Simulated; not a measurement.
## Data sheet: SnO$_{2}$ (DFT)

SnO₂:
```
CELL_PARAMETERS angstrom
      4.82762     0.00000     0.00000
      0.00000     4.82762     0.00000
      0.00000     0.00000     3.23791
ATOMIC_POSITIONS crystal
  Sn 0.50000 0.50000 0.50000
  Sn 0.00000 0.00000 0.00000
  O  0.19340 0.80660 0.50000
  O  0.80660 0.19340 0.50000
  O  0.69340 0.69340 0.00000
  O  0.30660 0.30660 0.00000
```

Space group P4_2/mnm (No. 136), rutile; conventional cell a = b = 4.8276 Å, c = 3.2379 Å, α = β = γ = 90.00°.

Method: PBE in a plane-wave PAW code. The cell and atoms are relaxed at this level. Other levels are named where they apply.

### Cell and energy

| Property | Value |
|---|---|
| Volume per atom | 12.58 Å³ |
| Density | 6.63 g/cm³ |
| Formation energy from the elements (no fitted shifts) | -1.60 eV/atom |

### Electronic structure

| Item | Result |
|---|---|
| Band gap | 0.68 eV (direct) |
| Valence-band maximum | at Γ |
| Conduction-band minimum | at Γ |

Measured values beside these (the calculation is for a static lattice, so differences also hold thermal and zero-point effects unless the basis says static lattice):

| quantity | measured | PBE | basis and source |
|---|---|---|---|
| a (Å) | 4.737 | 4.828 | room temperature; as given in Zenji Hiroi, Progress in Solid State Chemistry (2015), arXiv:1503.02262 |
| c (Å) | 3.186 | 3.238 | room temperature; as given in Zenji Hiroi, Progress in Solid State Chemistry (2015), arXiv:1503.02262 |

Symmetry was held in the PBE relaxation. The references are the lowest solids computed at this level, not always the standard phases (solids in place of the gases). Scalar-relativistic: spin–orbit coupling is off unless named, which matters more the heavier the elements.

Potentials: the earlier of the program's two PAW sets.
